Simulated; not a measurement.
# BCl2(NH2) (BCl₂H₂N): trial inputs and their diagnosis

2 inputs were typed for BCl2(NH2) (BCl₂H₂N). Each is run as it stands; the log then has to tell whether the result can be used.

Method: the settings change from run to run; program: unnamed code, Gaussian basis.

**1. The geometry**

An earlier PBE-D4 in a triple-zeta def2 set relaxation fixed the geometry.

6 atoms, charge 0, spin multiplicity 1.

Atoms are counted from 1 here; the program's logs count them from 0.

Bond lengths: B1–Cl2 1.771 Å, B1–Cl3 1.771 Å, B1–N4 1.394 Å, N4–H5 1.014 Å, N4–H6 1.014 Å. Angles: Cl2–B1–Cl3 119.6°, Cl2–B1–N4 120.2°, Cl3–B1–N4 120.2°, B1–N4–H5 122.4°, B1–N4–H6 122.4°, H5–N4–H6 115.3°.

**2. Try 1**

in.yaml reads:

```yaml
crystal:
  periodic: [false, false, false]
  atoms:
    - {symbol: B, position_ang: [0.289543, 0.503360, 0.003611]}
    - {symbol: Cl, position_ang: [1.997381, 0.545712, 0.470503]}
    - {symbol: Cl, position_ang: [-0.529061, 2.005661, -0.454079]}
    - {symbol: N, position_ang: [-0.405629, -0.704656, -0.004276]}
    - {symbol: H, position_ang: [0.330711, -1.583472, 0.250772]}
    - {symbol: H, position_ang: [0.030711, -1.583472, 0.250772]}
basis:
  gaussian: {orbitals: STO-3G, fitting: {mean_field: def2-universal-jkfit}}
magnetization: {spin_polarized: true, initial_magnetization: 2}
hamiltonian: {xc: {name: B97M-V}}
scf: {omitted_lower_state_checks: [starts]}
output: {forces: true}
```

Launch:

```sh
$ dft run in.yaml --threads 4 --pin off --events-out ev --progress --plain --max-ram 3916MiB
```

Log, shortened:

```text
Functional definition: B97M-V
  name "B97M-V"
  cite "Mardirossian & Head-Gordon, J. Chem. Phys. 142, 074111 (2015) doi:10.1063/1.4907719"
  cite "Becke, J. Chem. Phys. 107, 8554 (1997) doi:10.1063/1.475007"
  cite "Vydrov & Van Voorhis, J. Chem. Phys. 133, 244103 (2010) doi:10.1063/1.3521275"
  # Of w^i u^j: cxij and so on, Table III.
[...]
  gx(w, u) = cx00 + cx01*u + cx02*u^2 + (cx10 + cx11*u)*w
  gss(w, u) = css00 + css02*u^2 + css10*w + (css32*w^3 + css42*w^4)*u^2
  gos(w, u) = cos00 + cos01*u + cos03*u^3 + cos10*w + cos32*w^3*u^2
[...]
      + integral(e_c_pw_mod_opposite_spin*gos(b97_w_opposite, b97_u_opposite)) + vv10(b, c)
[...]
444 factors; integrals over basis functions are off by at most 9.1e-3 eV
[...]
mean field -26917.43705500 eV, -989.1975664772 hartree, gradient 2.0e-5 eV, S^2 2.004946; 0 other end points of the search recorded, 0 dependent functions left out
[...]
reference -26917.43707891 eV, -989.1975673558 hartree; 25, 23 occupied and 5, 7 virtual orbitals, 444 factors
Total energy: -26917.43707891 eV, -989.1975673558 hartree
Atom 0 at     0.289543     0.503360     0.003611 Å, force     0.588560     0.715662    -0.318149 eV/Å
Atom 1 at     1.997381     0.545712     0.470503 Å, force     0.814029     0.281025     0.368137 eV/Å
Atom 2 at    -0.529061     2.005661    -0.454079 Å, force    -0.147707     0.652284    -0.190896 eV/Å
Atom 3 at    -0.405629    -0.704656    -0.004276 Å, force   -17.357958    22.383963    -6.507207 eV/Å
Atom 4 at     0.330711    -1.583472     0.250772 Å, force   133.702296   -11.429736     3.255847 eV/Å
Atom 5 at     0.030711    -1.583472     0.250772 Å, force  -117.599219   -12.603199     3.392269 eV/Å
Dipole moment:     0.033147    -0.231719     0.014874 e Å
Checks for a lower state left out: starts
```

Wall time 1.9 s (4 threads of Arm Neoverse V2, shared host).

Diagnosis: It ended without an error, which proves nothing about the input. One atom was put on top of another. The shortest distance is 0.30 Å (H5–H6), against 1.01 Å in the relaxed molecule. It also asks for charge 0 and multiplicity 3, another species or state than the molecule above. Its energy is no property of the relaxed molecule. To mend it, restore the atom's position, and set charge and spin to those of the species named.

**3. Try 2**

in.yaml reads:

```yaml
crystal:
  periodic: [false, false, false]
  atoms:
    - {symbol: B, position_ang: [0.284128, 0.644906, 0.128828]}
    - {symbol: Cl, position_ang: [1.968219, 0.600136, 0.481953]}
    - {symbol: Cl, position_ang: [-0.460783, 2.021863, -0.375102]}
    - {symbol: N, position_ang: [-0.347138, -0.888527, 0.178247]}
    - {symbol: H, position_ang: [-1.076481, -0.764372, -0.307901]}
    - {symbol: H, position_ang: [0.110564, -1.567254, 0.164727]}
basis:
  gaussian: {orbitals: def2-SVPD, nuclear_model: gaussian}
hamiltonian: {xc: {name: wB97M-V}}
scf: {lower_state_search: off}
relax: {f_tol: 0.0001, max_steps: 2}
output: {forces: true}
```

The command is unchanged.

Log:

```text
Functional definition: wB97M-V
  name "wB97M-V"
  cite "Mardirossian & Head-Gordon, J. Chem. Phys. 144, 214110 (2016) doi:10.1063/1.4952647"
  cite "Becke, J. Chem. Phys. 107, 8554 (1997) doi:10.1063/1.475007"
  cite "Vydrov & Van Voorhis, J. Chem. Phys. 133, 244103 (2010) doi:10.1063/1.3521275"
  # Of w^i u^j: cxij and so on, Table III.
  parameter omega = 0.3/bohr
  parameter cx = 0.15
  parameter cx01 = 1.007
  parameter cx10 = 0.259
  parameter css00 = 0.443
  parameter css04 = -1.437
  parameter css10 = -4.535
  parameter css20 = -3.390
  parameter css43 = 4.278
  parameter cos00 = 1.000
  parameter cos10 = 1.358
  parameter cos20 = 2.924
  parameter cos21 = -8.812
  parameter cos60 = -1.390
  parameter cos61 = 9.142
  parameter b = 6.0
  parameter c = 0.01
  gx(w, u) = 1 - cx + cx01*u + cx10*w
  gss(w, u) = css00 + css04*u^4 + css10*w + css20*w^2 + css43*w^4*u^3
  gos(w, u) = cos00 + cos10*w + (cos20 + cos21*u)*w^2 + (cos60 + cos61*u)*w^6
  exchange = spin_sum(e_x_unif_sr(omega)*gx(b97_w, b97_u_x)) + cx*exact_x_sr(omega) + exact_x_lr(omega)
  correlation = spin_sum(e_c_pw_mod_same_spin*gss(b97_w, b97_u_same))
      + integral(e_c_pw_mod_opposite_spin*gos(b97_w_opposite, b97_u_opposite)) + vv10(b, c)
these checks for a lower state are left out or cut short: stability, starts, cluster_reference, orbital_swaps, neighbouring_geometries, increment
1141 factors; integrals over basis functions are off by at most 3.2e-4 eV
395 factors; integrals over basis functions are off by at most 5.1e-7 eV
mean field evaluation 1: about -27228.8897 eV, gradient 4.9e1 eV
mean field evaluation 2: about -27227.9150 eV, gradient 5.4e1 eV
mean field evaluation 4: about -27233.8808 eV, gradient 1.0e0 eV
mean field evaluation 8: about -27233.9028 eV, gradient 2.4e-2 eV
mean field evaluation 16: about -27233.9029 eV, gradient 1.4e-5 eV
mean field -27233.90285253 eV, -1000.8274700282 hartree, gradient 1.2e-6 eV, S^2 0.000000; 0 other end points of the search recorded, 0 dependent functions left out
the calculation of the forces begins
reference -27233.90290793 eV, -1000.8274720641 hartree; 24, 24 occupied and 86, 86 virtual orbitals, 1141 factors
relax step   1: F+E_penalty+E_count = -27233.90285253 eV  Δ(F+E_penalty+E_count) = +0.000e0 eV  max|allowed force component| = 1.934e1 eV/Å  Δτ_max = 0.0000 Å  (16 SCF iters, accepted)
these checks for a lower state are left out or cut short: stability, starts, cluster_reference, orbital_swaps, neighbouring_geometries, increment
1141 factors; integrals over basis functions are off by at most 5.9e-4 eV
395 factors; integrals over basis functions are off by at most 5.4e-7 eV
mean field -27236.77295859 eV, -1000.9329444805 hartree, gradient 1.2e-6 eV, S^2 0.000000; 0 other end points of the search recorded, 0 dependent functions left out
the calculation of the forces begins
reference -27236.77301317 eV, -1000.9329464860 hartree; 24, 24 occupied and 86, 86 virtual orbitals, 1141 factors
relax step   2: F+E_penalty+E_count = -27236.77295859 eV  Δ(F+E_penalty+E_count) = -2.870e0 eV  max|allowed force component| = 4.104e0 eV/Å  Δτ_max = 0.1982 Å  (25 SCF iters, accepted)
Error: geometry relaxation did not converge after 2 steps: max|allowed force component| = 4.10e0 eV/Å (threshold 1.0e-4). Raise `relax.max_steps` over both its present limit and 2, loosen `relax.f_tol`, or start from a geometry closer to equilibrium. Where this run's directory can be resumed (`checkpoint.write`), a resume goes on for up to `relax.max_steps` more
```

Run time: 4.4 s. Hardware: 4 threads of Arm Neoverse V2, shared host.

Diagnosis: The run did not converge. The relaxation is allowed too few steps for its threshold. The start was also shaken off the relaxed geometry, so there is far to go. Fix: raise relax.max_steps.

**4. How the tries ended**

```csv
try,level,ended,cause,time
1,B97M-V/STO-3G,converged,one atom was put on top of another,1.9 s
2,wB97M-V/def2-SVPD,not converged,the relaxation is allowed too few steps for its threshold,4.4 s
```

**Reading.** 1 converged, 1 not converged. The dangerous case is the input that converges on a wrong geometry, charge, spin, basis or grid: often only a look at the input shows it.
